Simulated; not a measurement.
In DFT-LDA with PAW potentials, Mo in the bcc (W type) structure (Im-3m) relaxes to a = 3.112 Å.

Electronic character: metallic (no gap).

Measured, for comparison: a (Å) 3.141 [static lattice; 0 K; as given in Daniel Mejia-Rodriguez, S. B. Trickey, Physical review. B. (2018), arXiv:1807.09216] against 3.112. The calculation is for a static lattice.

The cell was relaxed with LDA under the symmetry of its start. The run is not spin-polarised. Spin–orbit coupling is left out wherever it is not named.

Potentials: the earlier of the program's two PAW sets. The files were generated under PBE; for other functionals the program regenerates the frozen cores, and for LDA and PBEsol the local potential too.
